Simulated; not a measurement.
**NaB+ (doublet): inputs that go wrong at distance B1–Na2 = 3.996 Å**

3 inputs are run for NaB+ (doublet) as typed; the log has to tell whether the result can be used and what must change.

Computed with an electronic-structure code, Gaussian basis. Level: the settings change from run to run.

**1. The system**

The geometry derives from a PBE0/def2-TZVP stationary point (not a proven minimum). One bond is set to the value named and the two fragments are kept rigid. 

2 atoms, charge 1, spin multiplicity 2.

Atoms are counted from 1 here; the program's logs count them from 0.

No contacts short enough for the rule that draws bonds.

**2. Input 1**

File in.yaml:

```yaml
crystal:
  periodic: [false, false, false]
  atoms:
    - {symbol: B, position_ang: [0.000000, 0.000000, 0.000000]}
    - {symbol: Na, position_ang: [0.000000, 0.000000, 3.996000]}
basis:
  gaussian: {orbitals: def2-SVPD}
total_charge: 1
magnetization: {spin_polarized: true, initial_magnetization: 2}
correlation: {method: bccd, electrons: all, diis_vectors: 1}
output: {forces: true}
```

On the command line:

```sh
$ dft run in.yaml --threads 1 --pin off --events-out ev --progress --plain --max-ram 2393MiB
```

The log of the run:

```text
Error: a molecule whose nuclei and cores have a total charge of 16 cannot have a net charge of 1 together with 2 unpaired electrons
```

Run time: 0.03 s. Hardware: 1 thread of Arm Neoverse V1, shared host.

What is wrong: The run was refused. The number of unpaired electrons doesn't fit the electron count. Fix: make charge and initial_magnetization agree.

**3. Input 2**

File in.yaml:

```yaml
crystal:
  periodic: [false, false, false]
  atoms:
    - {symbol: B, position_ang: [0.000000, 0.000000, 0.000000]}
    - {symbol: Na, position_ang: [0.000000, 0.000000, 3.996000]}
basis:
  gaussian: {orbitals: 6-31G}
total_charge: 1
correlation: {active_space: {window: {electrons: 3, orbitals: 3}}}
scf: {omitted_lower_state_checks: [cluster_reference]}
magnetization: {spin_polarized: true, initial_magnetization: 1}
```

Same command.

The log of the run:

```text
Error: invalid value for `correlation.active_space`: it starts from restricted Hartree–Fock orbitals; set hamiltonian.xc: hf without magnetization.spin_polarized
```

It took 0.03 s on 1 thread of Arm Neoverse V1, shared host.

**Diagnosis.** The run was refused. An active space is asked on unrestricted orbitals. To mend it, drop spin_polarized: true.

**4. Input 3**

File in.yaml:

```yaml
crystal:
  periodic: [false, false, false]
  atoms:
    - {symbol: B, position_ang: [0.000000, 0.000000, 0.000000]}
    - {symbol: Na, position_ang: [0.000000, 0.000000, 3.996000]}
basis:
  gaussian: {orbitals: "6-31++G**"}
total_charge: 1
magnetization: {spin_polarized: false, initial_magnetization: 1}
correlation: {active_space: {window: {electrons: 3, orbitals: 3}, states: [{multiplicity: 2, irrep: 12, weights: [1]}]}}
```

The command is unchanged.

The log of the run:

```text
Functional definition: HF
  name "HF"
  cite "Fock, Z. Phys. 61, 126 (1930) doi:10.1007/BF01340294"
  parent pbe
  exchange = exact_x
  correlation = 0
622 factors; integrals over basis functions are off by at most 1.4e-7 eV
mean field evaluation 1: about -5066.3568 eV, gradient 6.2e0 eV
mean field evaluation 2: about -5066.3578 eV, gradient 6.1e0 eV
mean field evaluation 4: about -5066.5501 eV, gradient 9.8e-1 eV
mean field evaluation 8: about -5066.5925 eV, gradient 1.9e-3 eV
mean field evaluation 16: about -5066.2871 eV, gradient 6.4e-1 eV
mean field evaluation 32: about -5066.3201 eV, gradient 2.4e-1 eV
mean field evaluation 64: about -5066.2927 eV, gradient 1.5e-4 eV
mean field -5066.59250210 eV, -186.1938401926 hartree, gradient 8.7e-6 eV, S^2 0.750000; 8 other end points of the search recorded, 0 dependent functions left out
reference -5066.59250210 eV, -186.1938401926 hartree; 8, 7 occupied and 34, 35 virtual orbitals, 622 factors
Error: the irrep 12 is not accepted for these orbitals, which take A1, B1, B2, A2, or 1 to 4
```

Run time: 0.54 s. Hardware: 1 thread of Arm Neoverse V1, shared host.

**Diagnosis.** The run stopped with an error. The symmetry label isn't in the molecule's group. To mend it, name an irrep that the log lists.

**5. Summary**

| input | level | ended | cause | time |
| --- | --- | --- | --- | --- |
| 1 | BCCD on UHF/def2-SVPD | refused | the number of unpaired electrons doesn't fit the electron count | 0.03 s |
| 2 | CASSCF(3,3)/6-31G | refused | an active space is asked on unrestricted orbitals | 0.03 s |
| 3 | CASSCF(3,3)/6-31++G** | stopped by an error | the symmetry label isn't in the molecule's group | 0.54 s |

2 refused, 1 stopped by an error.
